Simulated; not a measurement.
## SnO$_{2}$, first-principles data

SnO2:
```cif
data_O4Sn2
_chemical_formula_sum 'Sn2 O4'
_space_group_name_H-M_alt 'P42/mnm'
_space_group_IT_number 136
_space_group_name_Hall '-P 4n 2n'
_cell_length_a 4.75989
_cell_length_b 4.75989
_cell_length_c 3.20084
_cell_angle_alpha 90.000
_cell_angle_beta 90.000
_cell_angle_gamma 90.000
loop_
_atom_site_label
_atom_site_type_symbol
_atom_site_symmetry_multiplicity
_atom_site_Wyckoff_symbol
_atom_site_fract_x
_atom_site_fract_y
_atom_site_fract_z
_atom_site_occupancy
Sn1 Sn 2 a 0.00000 0.00000 0.00000 1
O1 O 4 f 0.30591 0.30591 0.00000 1
```

Space group P4_2/mnm (No. 136), rutile; conventional cell a = 4.760 Å, b = 4.760 Å, c = 3.201 Å, α = 90.00°, β = 90.00°, γ = 90.00°.

Method: r²SCAN (plane waves, PAW). The cell and atoms are relaxed at this level. Other levels are named where they apply.

Cell and energy:

| Item | Value |
|---|---|
| Volume per atom | 12.09 Å³ |
| Density | 6.90 g/cm³ |
| Formation energy from the elements (no fitted shifts) | -1842 meV/atom |

Electronic structure:

| Item | Value |
|---|---|
| Band gap | 1.77 eV (direct) |
| Valence-band maximum | at Γ |
| Conduction-band minimum | at Γ |
| Electron effective mass | 0.19, 0.23, 0.23 mₑ (principal values) |
| Electron effective mass with spin–orbit coupling | 0.19, 0.23, 0.23 mₑ (principal values) |
| Hole effective mass | 1.3, 1.3, 1.7 mₑ (principal values) |
| Hole effective mass with spin–orbit coupling | 1.3, 1.3, 1.7 mₑ (principal values) |
| HSE06 gap on the r²SCAN cell | 2.84 eV |
| Gap with spin–orbit coupling | 1.77 eV |

Mechanics:

| Property | Result |
|---|---|
| Bulk modulus (Birch–Murnaghan fit) | 201 GPa |
| Pressure derivative B′ | 5.3 |

Charges:

| Property | Value |
|---|---|
| Bader charges | Sn +2.62, O -1.31 e |

Measured values beside these (the calculation is for a static lattice, so differences also hold thermal and zero-point effects unless the basis says static lattice):

```tsv
quantity	measured	r²SCAN	basis and source
a (Å)	4.737	4.760	room temperature; as given in Zenji Hiroi, Progress in Solid State Chemistry (2015), arXiv:1503.02262
c (Å)	3.186	3.201	room temperature; as given in Zenji Hiroi, Progress in Solid State Chemistry (2015), arXiv:1503.02262
```

The r²SCAN relaxation kept the symmetry of its start. The references are the lowest solids computed at this level, not always the standard phases (solids in place of the gases). Scalar-relativistic: spin–orbit coupling is off unless named, which matters more the heavier the elements.

Potentials: the later of the program's two PAW sets.
